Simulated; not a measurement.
According to r²SCAN (plane waves, PAW), MgS in the rock salt structure (Fm-3m) relaxes to a = 5.205 Å. Mg has 6 nearest neighbours from 2.60 Å (octahedral); S has 6 nearest neighbours from 2.60 Å (octahedral). Its formation energy from the elements is -1.67 eV/atom, with no fitted shifts.

The Kohn–Sham gap is 3.47 eV (indirect). The valence maximum lies at Γ and the conduction minimum at X (3 equivalent valleys). HSE06 on the same cell gives 3.80 eV. Electrons at the band edge weigh 0.30, 0.30, 0.52 mₑ (principal values).

An equation-of-state fit gives a bulk modulus of 79.8 GPa. The relaxed-ion elastic constants in GPa are C11 = 152, C12 = 43.9, C44 = 60.1. The elastic constants imply a Debye temperature near 588 K. Bader charges are Mg +1.71, S -1.71 e.

Measured, for comparison: a (Å) 5.188 [static lattice; 0 K; as given in Tamar Goldzak, Xiao Wang, Hong-Zhou Ye et al., The Journal of Chemical Physics (2022), arXiv:2208.04865] against 5.205; B₀ (GPa) 81.0 [static lattice; 0 K; as given in Tamar Goldzak, Xiao Wang, Hong-Zhou Ye et al., The Journal of Chemical Physics (2022), arXiv:2208.04865] against 79.8; ΔH_f (eV/atom) -1.79 [room temperature; 298 K; as given in Yubo Zhang, Daniil A. Kitchaev, Julia Yang et al., npj Computational Materials (2018), doi:10.1038/s41524-018-0065-z] against -1.67. The calculation is for a static lattice.

The cell was relaxed with r²SCAN under the symmetry of its start. The references are the lowest solids computed at this level, not always the standard phases.

Potentials: the earlier of the program's two PAW sets. The files were generated under PBE; for other functionals the program regenerates the frozen cores, and for LDA and PBEsol the local potential too.
